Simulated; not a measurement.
# AlH₄ (doublet): one geometry, many settings at distance Al1–H5 = 1.595 Å

What do other methods and options give for AlH₄ (doublet) at this geometry, and how long do they take?

Program: an electronic-structure code, Gaussian basis. Level of theory: the settings change from run to run. These are calculated values, not measurements.

32 further runs of the same task are left out: 8 for a known fault of the program, 2 for a mislabelled method, 17 that didn't finish, 5 set aside as unsound or not needed.

### 1 The system

The geometry derives from a PBE0/def2-TZVP stationary point (not a proven minimum). One bond is set to the value named and the two fragments are kept rigid.

5 atoms, charge 0, spin multiplicity 2.

Atoms are counted from 1 here; the program's logs count them from 0.

Bond lengths: Al1–H4 1.595 Å, Al1–H5 1.595 Å, H2–H3 0.766 Å. Angles: H4–Al1–H5 120.0°.

As a file:

```xyz
5

Al   -0.0599    0.0001   -0.1328
H     0.4487    0.0018    1.9858
H    -0.3171   -0.0089    1.9564
H     0.7333    1.3833   -0.1888
H     0.7376   -1.3801   -0.1993
```

### 2 BCCD(T)/6-31G

File in.yaml:

```yaml
crystal:
  periodic: [false, false, false]
  atoms:
    - {symbol: Al, position_ang: [-0.059867, 0.000147, -0.132768]}
    - {symbol: H, position_ang: [0.448722, 0.001802, 1.985772]}
    - {symbol: H, position_ang: [-0.317066, -0.008906, 1.956389]}
    - {symbol: H, position_ang: [0.733301, 1.383310, -0.188797]}
    - {symbol: H, position_ang: [0.737612, -1.380129, -0.199290]}
basis:
  gaussian: {orbitals: 6-31G}
magnetization: {spin_polarized: true, initial_magnetization: 1}
hamiltonian: {xc: {name: PBE0}}
correlation: {method: bccd_t, electrons: outside_noble_gas}
scf: {lower_state_search: off}
output: {forces: true}
```

On the command line:

```bash
dft run in.yaml --threads 1 --pin off --events-out ev --progress --plain --max-ram 2393MiB
```

The program printed (excerpt; [...] marks lines left out):

```text
Functional definition: PBE0
  name "PBE0"
  cite "Adamo & Barone, J. Chem. Phys. 110, 6158 (1999) doi:10.1063/1.478522"
  cite "Perdew, Burke & Ernzerhof, Phys. Rev. Lett. 77, 3865 (1996) doi:10.1103/PhysRevLett.77.3865"
  parent pbe
[...]
266 factors; integrals over basis functions are off by at most 1.1e-3 eV
[...]
mean field -6655.16362529 eV, -244.5727521975 hartree, gradient 2.3e-6 eV, S^2 0.750612; 0 other end points of the search recorded, 0 dependent functions left out
5 core orbitals not correlated: weight in the atoms' cores, before any rotation towards them, 1.000 or more for the frozen orbitals, at most 0.000 for the correlated occupied ones
reference -6642.34082185 eV, -244.1015228628 hartree; 4, 3 occupied and 12, 13 virtual orbitals, 266 factors
second order -1.39906397 eV of doubles, -0.08977288 eV of singles
cycle   1  -1.85662901 eV  change   -3.7e-1 eV  update   5.0e-2
[...]
cycle  10  -2.03961825 eV  change   -8.8e-7 eV  update   1.9e-6
perturbative correction -0.01825862 eV, -0.0006709921 hartree
[...]
Total energy: -6644.39869873 eV, -244.1771484431 hartree
Atom 0 at    -0.059867     0.000147    -0.132768 Å, force    -0.481130     0.000623    -0.590907 eV/Å
Atom 1 at     0.448722     0.001802     1.985772 Å, force    -0.342280    -0.006350     0.287667 eV/Å
Atom 2 at    -0.317066    -0.008906     1.956389 Å, force     0.382867     0.004378     0.322785 eV/Å
Atom 3 at     0.733301     1.383310    -0.188797 Å, force     0.219677     0.407824    -0.008919 eV/Å
Atom 4 at     0.737612    -1.380129    -0.199290 Å, force     0.220866    -0.406476    -0.010626 eV/Å
Dipole moment:    -0.105279    -0.000646     0.209234 e Å
Checks for a lower state left out: starts, cluster_reference, orbital_swaps, neighbouring_geometries, increment
```

Run time: 1.4 s. Hardware: 1 thread of Arm Neoverse V2, shared host.

From the report: ⟨S²⟩ of the determinant 0.751 (pure doublet: 0.75); correlation -2.0579 eV; largest double amplitude 0.04.

### 3 CCSD on UHF/6-31G

in.yaml: that of step 2 with these lines changed.

```diff
@@ -9,7 +9,6 @@
 basis:
-  gaussian: {orbitals: 6-31G}
+  gaussian: {orbitals: 6-31G, point_charges: [{charge: -0.50, position_ang: [5.256, -0.875, -0.054]}]}
 magnetization: {spin_polarized: true, initial_magnetization: 1}
-hamiltonian: {xc: {name: PBE0}}
-correlation: {method: bccd_t, electrons: outside_noble_gas}
-scf: {lower_state_search: off}
+correlation: {method: ccsd, electrons: outside_noble_gas}
+scf: {lower_state_search: light}
 output: {forces: true}
```

Launched as before.

The program printed (excerpt; [...] marks lines left out):

```text
Functional definition: HF
  name "HF"
  cite "Fock, Z. Phys. 61, 126 (1930) doi:10.1007/BF01340294"
  parent pbe
[...]
266 factors; integrals over basis functions are off by at most 1.1e-3 eV
[...]
mean field -6642.45351395 eV, -244.1056642209 hartree, gradient 1.5e-6 eV, S^2 0.751197; 1 other end points of the search recorded, 0 dependent functions left out
determinant -6642.45351395 eV, -244.1056642209 hartree, with singles and doubles -6644.38016447 eV, -244.1764673216 hartree
determinant -6639.27562636 eV, -243.9888790060 hartree, with singles and doubles -6641.42455314 eV, -244.0678506086 hartree
5 core orbitals not correlated: weight in the atoms' cores, before any rotation towards them, 1.000 or more for the frozen orbitals, at most 0.000 for the correlated occupied ones
reference -6642.45351395 eV, -244.1056642209 hartree; 4, 3 occupied and 12, 13 virtual orbitals, 266 factors
second order -1.34146946 eV of doubles, -0.00000000 eV of singles
cycle   1  -1.92667142 eV  change   -2.1e-5 eV  update   1.6e-4
[...]
cycle   7  -1.92669549 eV  change    6.6e-7 eV  update   7.9e-7
[...]
Total energy: -6644.38020944 eV, -244.1764689743 hartree
Atom 0 at    -0.059867     0.000147    -0.132768 Å, force    -0.320846    -0.031024    -0.617920 eV/Å
Atom 1 at     0.448722     0.001802     1.985772 Å, force    -0.337319    -0.009621     0.297085 eV/Å
Atom 2 at    -0.317066    -0.008906     1.956389 Å, force     0.402043     0.008246     0.327173 eV/Å
Atom 3 at     0.733301     1.383310    -0.188797 Å, force     0.135763     0.428101    -0.004495 eV/Å
Atom 4 at     0.737612    -1.380129    -0.199290 Å, force     0.110110    -0.396954    -0.012748 eV/Å
Dipole moment:    -0.033590    -0.016718     0.209512 e Å
```

Run time: 0.36 s. Hardware: 1 thread of Arm Neoverse V2, shared host.

From the report: ⟨S²⟩ of the determinant 0.751 (pure doublet: 0.75); correlation -1.9267 eV; T1 0.011; largest double amplitude 0.05.

### 4 CCSD on UHF/6-31G*

in.yaml: that of step 3 with these lines changed.

```diff
@@ -9,6 +9,5 @@
 basis:
-  gaussian: {orbitals: 6-31G, point_charges: [{charge: -0.50, position_ang: [5.256, -0.875, -0.054]}]}
+  gaussian: {orbitals: "6-31G*"}
 magnetization: {spin_polarized: true, initial_magnetization: 1}
-correlation: {method: ccsd, electrons: outside_noble_gas}
-scf: {lower_state_search: light}
+correlation: {method: ccsd, electrons: all, diis_vectors: 4}
 output: {forces: true}
```

Same command.

The program printed (excerpt; [...] marks lines left out):

```text
Functional definition: HF
  name "HF"
  cite "Fock, Z. Phys. 61, 126 (1930) doi:10.1007/BF01340294"
  parent pbe
[...]
293 factors; integrals over basis functions are off by at most 1.2e-3 eV
[...]
mean field -6643.11198750 eV, -244.1298626775 hartree, gradient 6.1e-6 eV, S^2 0.751947; 1 other end points of the search recorded, 0 dependent functions left out
determinant -6643.11198750 eV, -244.1298626775 hartree, with singles and doubles -6645.60103168 eV, -244.2213333642 hartree
determinant -6639.86872782 eV, -244.0106750828 hartree, with singles and doubles -6642.59501241 eV, -244.1108641933 hartree
reference -6643.11198750 eV, -244.1298626775 hartree; 9, 8 occupied and 18, 19 virtual orbitals, 293 factors
second order -1.85990534 eV of doubles, -0.00000000 eV of singles
cycle   1  -2.48903595 eV  change    8.2e-6 eV  update   2.1e-4
[...]
cycle   6  -2.48905345 eV  change   -4.0e-6 eV  update   1.1e-6
[...]
Total energy: -6645.60104095 eV, -244.2213337047 hartree
Atom 0 at    -0.059867     0.000147    -0.132768 Å, force    -0.131007     0.000867    -0.286198 eV/Å
Atom 1 at     0.448722     0.001802     1.985772 Å, force    -0.333130    -0.005941     0.108270 eV/Å
Atom 2 at    -0.317066    -0.008906     1.956389 Å, force     0.349786     0.004349     0.169667 eV/Å
Atom 3 at     0.733301     1.383310    -0.188797 Å, force     0.057028     0.092425     0.003685 eV/Å
Atom 4 at     0.737612    -1.380129    -0.199290 Å, force     0.057323    -0.091701     0.004577 eV/Å
Dipole moment:    -0.077094    -0.000683     0.235493 e Å
```

Run time: 0.93 s. Hardware: 1 thread of Arm Neoverse V2, shared host.

From the report: ⟨S²⟩ of the determinant 0.752 (pure doublet: 0.75); correlation -2.4891 eV; T1 0.010; largest double amplitude 0.04.

### 5 CCSDT on UHF/6-31G

in.yaml: that of step 4 with these lines changed.

```diff
@@ -9,5 +9,5 @@
 basis:
-  gaussian: {orbitals: "6-31G*"}
+  gaussian: {orbitals: 6-31G}
 magnetization: {spin_polarized: true, initial_magnetization: 1}
-correlation: {method: ccsd, electrons: all, diis_vectors: 4}
-output: {forces: true}
+correlation: {method: ccsdt, electrons: valence}
+accuracy: high
```

Same command.

The program printed (excerpt; [...] marks lines left out):

```text
Functional definition: HF
  name "HF"
  cite "Fock, Z. Phys. 61, 126 (1930) doi:10.1007/BF01340294"
  parent pbe
[...]
483 factors; integrals over basis functions are off by at most 4.4e-9 eV
[...]
mean field -6642.49366418 eV, -244.1071397146 hartree, gradient 1.5e-8 eV, S^2 0.751315; 1 other end points of the search recorded, 0 dependent functions left out
determinant -6642.49366418 eV, -244.1071397146 hartree, with singles and doubles -6644.41178073 eV, -244.1776291976 hartree
determinant -6639.33146677 eV, -243.9909311033 hartree, with singles and doubles -6641.45695356 eV, -244.0690413021 hartree
5 core orbitals not correlated: weight in the atoms' cores, before any rotation towards them, 1.000 or more for the frozen orbitals, at most 0.000 for the correlated occupied ones
reference -6642.49366418 eV, -244.1071397146 hartree; 4, 3 occupied and 12, 13 virtual orbitals, 483 factors
second order -1.33677511 eV of doubles, -0.00000000 eV of singles
cycle   1  -1.71470903 eV  change   -3.8e-1 eV  update   5.4e-2
[...]
cycle  22  -1.94457486 eV  change  -3.4e-12 eV  update  5.2e-10
Total energy: -6644.43823904 eV, -244.1786015226 hartree
```

It took 0.69 s on 1 thread of Arm Neoverse V2, shared host.

From the report: ⟨S²⟩ of the determinant 0.751 (pure doublet: 0.75); correlation -1.9446 eV; T1 0.012; largest double amplitude 0.04.

### 6 MRCISD+Q(relaxed)(5,5)/6-31G

in.yaml: that of step 5 with these lines changed.

```diff
@@ -10,4 +10,4 @@
   gaussian: {orbitals: 6-31G}
-magnetization: {spin_polarized: true, initial_magnetization: 1}
-correlation: {method: ccsdt, electrons: valence}
-accuracy: high
+magnetization: {spin_polarized: false, initial_magnetization: 1}
+correlation: {method: fic_mrcisd_q_relaxed, electrons: outside_noble_gas, active_space: {window: {electrons: 5, orbitals: 5}, states: [{multiplicity: 2, weights: [1, 0.5]}]}}
+scf: {lower_state_search: full}
```

The command is unchanged.

The program printed (excerpt; [...] marks lines left out):

```text
Functional definition: HF
  name "HF"
  cite "Fock, Z. Phys. 61, 126 (1930) doi:10.1007/BF01340294"
  parent pbe
[...]
465 factors; integrals over basis functions are off by at most 8.5e-8 eV
[...]
mean field -6642.48376334 eV, -244.1067758657 hartree, gradient 6.9e-6 eV, S^2 0.750000; 3 other end points of the search recorded, 0 dependent functions left out
reference -6642.48376334 eV, -244.1067758657 hartree; 9, 8 occupied and 12, 13 virtual orbitals, 465 factors
state -6643.09034847 eV, -244.1290674580 hartree
state -6639.94544996 eV, -244.0134945694 hartree
contracted CI cycle   1: correlation -0.00000000 eV, -0.0000000000 hartree, residual 7.40e0 eV
contracted CI cycle   2: correlation -1.24093438 eV, -0.0456034975 hartree, residual 1.43e0 eV
contracted CI cycle   3: correlation -1.29498487 eV, -0.0475898161 hartree, residual 5.22e-1 eV
contracted CI cycle   4: correlation -1.30129064 eV, -0.0478215490 hartree, residual 1.86e-1 eV
[...]
contracted CI cycle  10: correlation -1.53937805 eV, -0.0565710999 hartree, residual 7.01e-3 eV
contracted CI cycle  11: correlation -1.53938009 eV, -0.0565711750 hartree, residual 6.20e-3 eV
contracted CI cycle  12: correlation -1.53937792 eV, -0.0565710952 hartree, residual 3.70e-2 eV
contracted CI cycle  13: correlation -1.53937962 eV, -0.0565711578 hartree, residual 1.93e-3 eV
contracted CI cycle  14: correlation -1.53937975 eV, -0.0565711625 hartree, residual 1.01e-3 eV
contracted CI cycle  15: correlation -1.53937979 eV, -0.0565711638 hartree, residual 5.09e-4 eV
state -6639.89941881 eV, -244.0118029559 hartree; corrected -6641.51066336 eV, -244.0710151008 hartree
state -6642.94639806 eV, -244.1237773779 hartree; corrected -6644.45313154 eV, -244.1791488120 hartree
state -6639.89941881 eV, -244.0118029559 hartree; corrected -6641.51066336 eV, -244.0710151008 hartree
WARN: the results are in doubt because another end's mean lies 0.111 eV lower, and its corrected mean 0.004 eV higher
Total energy: -6643.47230881 eV, -244.1431042416 hartree
In doubt: another end's mean lies 0.111 eV lower, and its corrected mean 0.004 eV higher
```

It took 1 s on 1 thread of Arm Neoverse V2, shared host.

From the report: 100 determinants; active occupations (of the averaged states) 1.99, 1.96, 0.68, 0.34, 0.03. Mind the lines of doubt at the end of the log.

### 7 CCSDT(Q)/B on UHF/6-31G

File in.yaml:

```yaml
crystal:
  periodic: [false, false, false]
  atoms:
    - {symbol: Al, position_ang: [-0.059867, 0.000147, -0.132768]}
    - {symbol: H, position_ang: [0.448722, 0.001802, 1.985772]}
    - {symbol: H, position_ang: [-0.317066, -0.008906, 1.956389]}
    - {symbol: H, position_ang: [0.733301, 1.383310, -0.188797]}
    - {symbol: H, position_ang: [0.737612, -1.380129, -0.199290]}
basis:
  gaussian: {orbitals: 6-31G}
magnetization: {spin_polarized: true, initial_magnetization: 1}
correlation: {method: ccsdt_q_b, electrons: outside_noble_gas}
```

Launched as before.

The program printed (excerpt; [...] marks lines left out):

```text
Functional definition: HF
  name "HF"
  cite "Fock, Z. Phys. 61, 126 (1930) doi:10.1007/BF01340294"
  parent pbe
[...]
465 factors; integrals over basis functions are off by at most 8.5e-8 eV
[...]
mean field -6642.49366416 eV, -244.1071397141 hartree, gradient 1.5e-6 eV, S^2 0.751315; 1 other end points of the search recorded, 0 dependent functions left out
determinant -6642.49366416 eV, -244.1071397141 hartree, with singles and doubles -6644.41178071 eV, -244.1776291970 hartree
determinant -6639.33146675 eV, -243.9909311026 hartree, with singles and doubles -6641.45695366 eV, -244.0690413058 hartree
5 core orbitals not correlated: weight in the atoms' cores, before any rotation towards them, 1.000 or more for the frozen orbitals, at most 0.000 for the correlated occupied ones
reference -6642.49366416 eV, -244.1071397141 hartree; 4, 3 occupied and 12, 13 virtual orbitals, 465 factors
second order -1.33677511 eV of doubles, -0.00000000 eV of singles
cycle   1  -1.71470897 eV  change   -3.8e-1 eV  update   5.4e-2
[...]
cycle  12  -1.94457564 eV  change   -6.1e-7 eV  update   8.3e-7
perturbative correction -0.00031407 eV, -0.0000115419 hartree
Total energy: -6644.43855388 eV, -244.1786130928 hartree
```

It took 0.63 s on 1 thread of Arm Neoverse V2, shared host.

From the report: ⟨S²⟩ of the determinant 0.751 (pure doublet: 0.75); correlation -1.9449 eV; T1 0.012; largest double amplitude 0.04.

### 8 CASSCF(5,4)/STO-3G

in.yaml: that of step 7 with these lines changed.

```diff
@@ -9,4 +9,5 @@
 basis:
-  gaussian: {orbitals: 6-31G}
-magnetization: {spin_polarized: true, initial_magnetization: 1}
-correlation: {method: ccsdt_q_b, electrons: outside_noble_gas}
+  gaussian: {orbitals: STO-3G}
+magnetization: {spin_polarized: false, initial_magnetization: 1}
+correlation: {active_space: {window: {electrons: 5, orbitals: 4}}}
+output: {forces: true}
```

Launched as before.

The program printed (excerpt; [...] marks lines left out):

```text
Functional definition: HF
  name "HF"
  cite "Fock, Z. Phys. 61, 126 (1930) doi:10.1007/BF01340294"
  parent pbe
[...]
142 factors; integrals over basis functions are off by at most 4.2e-5 eV
[...]
mean field -6562.69100792 eV, -241.1744461894 hartree, gradient 5.3e-7 eV, S^2 0.750000; 0 other end points of the search recorded, 0 dependent functions left out
reference -6562.69100792 eV, -241.1744461894 hartree; 9, 8 occupied and 4, 5 virtual orbitals, 142 factors
state -6563.26508696 eV, -241.1955432051 hartree
[...]
Total energy: -6563.26508696 eV, -241.1955432051 hartree
Atom 0 at    -0.059867     0.000147    -0.132768 Å, force     1.292643     0.004867    -1.129428 eV/Å
Atom 1 at     0.448722     0.001802     1.985772 Å, force    -0.838601    -0.014200     0.468718 eV/Å
Atom 2 at    -0.317066    -0.008906     1.956389 Å, force     0.954309     0.011758     0.437494 eV/Å
Atom 3 at     0.733301     1.383310    -0.188797 Å, force    -0.701050    -2.031397     0.102993 eV/Å
Atom 4 at     0.737612    -1.380129    -0.199290 Å, force    -0.707301     2.028972     0.120224 eV/Å
Dipole moment:    -0.334267    -0.000823     0.140536 e Å
```

Run time: 0.18 s. Hardware: 1 thread of Arm Neoverse V2, shared host.

From the report: 24 determinants; active occupations 2.00, 1.97, 1.00, 0.03.

### 9 BCCD(T)/6-31G

in.yaml: that of step 8 with these lines changed.

```diff
@@ -9,5 +9,6 @@
 basis:
-  gaussian: {orbitals: STO-3G}
-magnetization: {spin_polarized: false, initial_magnetization: 1}
-correlation: {active_space: {window: {electrons: 5, orbitals: 4}}}
-output: {forces: true}
+  gaussian: {orbitals: 6-31G}
+magnetization: {spin_polarized: true, initial_magnetization: 1}
+hamiltonian: {xc: {name: r2SCAN}}
+correlation: {method: bccd_t, electrons: outside_noble_gas}
+scf: {lower_state_search: off}
```

Launched as before.

The program printed (excerpt; [...] marks lines left out):

```text
Functional definition: r2SCAN
  name "r2SCAN"
  cite "Furness, Kaplan, Ning, Perdew & Sun, J. Phys. Chem. Lett. 11, 8208 (2020) doi:10.1021/acs.jpclett.0c02405"
  cite "Furness, Kaplan, Ning, Perdew & Sun, J. Phys. Chem. Lett. 11, 9248 (2020) doi:10.1021/acs.jpclett.0c03077"
  parent r2scan
[...]
266 factors; integrals over basis functions are off by at most 1.1e-3 eV
[...]
mean field -6657.64832032 eV, -244.6640630556 hartree, gradient 5.9e-6 eV, S^2 0.751232; 0 other end points of the search recorded, 0 dependent functions left out
5 core orbitals not correlated: weight in the atoms' cores, before any rotation towards them, 1.000 or more for the frozen orbitals, at most 0.000 for the correlated occupied ones
reference -6642.33993425 eV, -244.1014902438 hartree; 4, 3 occupied and 12, 13 virtual orbitals, 266 factors
second order -1.40023015 eV of doubles, -0.09157234 eV of singles
cycle   1  -1.85896037 eV  change   -3.7e-1 eV  update   5.0e-2
[...]
cycle  10  -2.04224103 eV  change   -2.1e-6 eV  update   4.0e-6
perturbative correction -0.01825831 eV, -0.0006709806 hartree
Total energy: -6644.40043358 eV, -244.1772121978 hartree
Checks for a lower state left out: stability, starts, cluster_reference, orbital_swaps, neighbouring_geometries, increment
```

Run time: 0.93 s. Hardware: 1 thread of Arm Neoverse V2, shared host.

From the report: ⟨S²⟩ of the determinant 0.751 (pure doublet: 0.75); correlation -2.0605 eV; largest double amplitude 0.04.

### 10 NEVPT4(SD)(1,9)/6-31G

in.yaml: that of step 9 with these lines changed.

```diff
@@ -10,5 +10,3 @@
   gaussian: {orbitals: 6-31G}
-magnetization: {spin_polarized: true, initial_magnetization: 1}
-hamiltonian: {xc: {name: r2SCAN}}
-correlation: {method: bccd_t, electrons: outside_noble_gas}
-scf: {lower_state_search: off}
+magnetization: {spin_polarized: false, initial_magnetization: 1}
+correlation: {method: fic_nevpt4_sd, electrons: valence, active_space: {window: {electrons: 1, orbitals: 9}, states: [{multiplicity: 2, weights: [0.5, 0.5]}], root: 1}}
```

The command is unchanged.

The program printed (excerpt; [...] marks lines left out):

```text
Functional definition: HF
  name "HF"
  cite "Fock, Z. Phys. 61, 126 (1930) doi:10.1007/BF01340294"
  parent pbe
[...]
465 factors; integrals over basis functions are off by at most 8.5e-8 eV
[...]
mean field -6642.48376334 eV, -244.1067758657 hartree, gradient 6.9e-6 eV, S^2 0.750000; 0 other end points of the search recorded, 0 dependent functions left out
reference -6642.48376334 eV, -244.1067758657 hartree; 9, 8 occupied and 12, 13 virtual orbitals, 465 factors
state -6642.44009532 eV, -244.1051710955 hartree
state -6639.21761029 eV, -243.9867469547 hartree
state -6642.44009532 eV, -244.1051710955 hartree; corrected -6644.32528519 eV, -244.1744505452 hartree
state -6639.21761029 eV, -243.9867469547 hartree; corrected -6641.30273394 eV, -244.0633738356 hartree
WARN: 7 active orbitals are nearly empty or full. The corrections depend on them more than the energy does, and are more stable in an active space without them
Total energy: -6641.30273394 eV, -244.0633738356 hartree
```

It took 1.5 s on 1 thread of Arm Neoverse V2, shared host; peak memory 0.39 GiB.

From the report: 9 determinants; active occupations (of the averaged states) 0.50, 0.50, 0.00, 0.00, 0.00, 0.00, 0.00, 0.00, 0.00. The report marks this result as in doubt.

### 11 The runs in one table

Where basis and cores are those of an earlier FCI/6-31G run (-6644.4386 eV), and the state is the same kind, the miss against it is given. † marks a result that the program doubts.

```tsv
level	correlated	functions	energy (eV)	from FCI (meV)	time
BCCD(T)/6-31G (on PBE0 orbitals)	outside noble gas	21	-6644.3987	39.9	1.4 s
CCSD on UHF/6-31G (beside a point charge)	outside noble gas	21	-6644.3802		0.36 s
CCSD on UHF/6-31G*	all	27	-6645.6010		0.93 s
CCSDT on UHF/6-31G	valence	21	-6644.4382	0.3	0.69 s
MRCISD+Q(relaxed)(5,5)/6-31G (mean of several states) †	outside noble gas	21	-6643.4723		1 s
CCSDT(Q)/B on UHF/6-31G	outside noble gas	21	-6644.4386	0.0	0.63 s
CASSCF(5,4)/STO-3G		13	-6563.2651		0.18 s
BCCD(T)/6-31G (on r2SCAN orbitals)	outside noble gas	21	-6644.4004	38.1	0.93 s
NEVPT4(SD)(1,9)/6-31G (excited root 1 of an average) †	valence	21	-6641.3027		1.5 s
```

### 12 Outcome

| quantity | value |
| --- | --- |
| runs | 9 |
| quickest | CASSCF(5,4)/STO-3G, 0.18 s |
| slowest | NEVPT4(SD)(1,9)/6-31G (excited root 1 of an average) †, 1.5 s |

**Reading.** Total energies in different bases, with other cores or another treatment of relativity can't be set against each other. NEVPT4(SD)(1,9)/6-31G (excited root 1 of an average) † took 8 times as long as CASSCF(5,4)/STO-3G; the jobs differ in more than the method. Among the correlated runs with a miss given, it spans +0 to +40 meV. Cores frozen from Kohn-Sham orbitals shift the total energy.
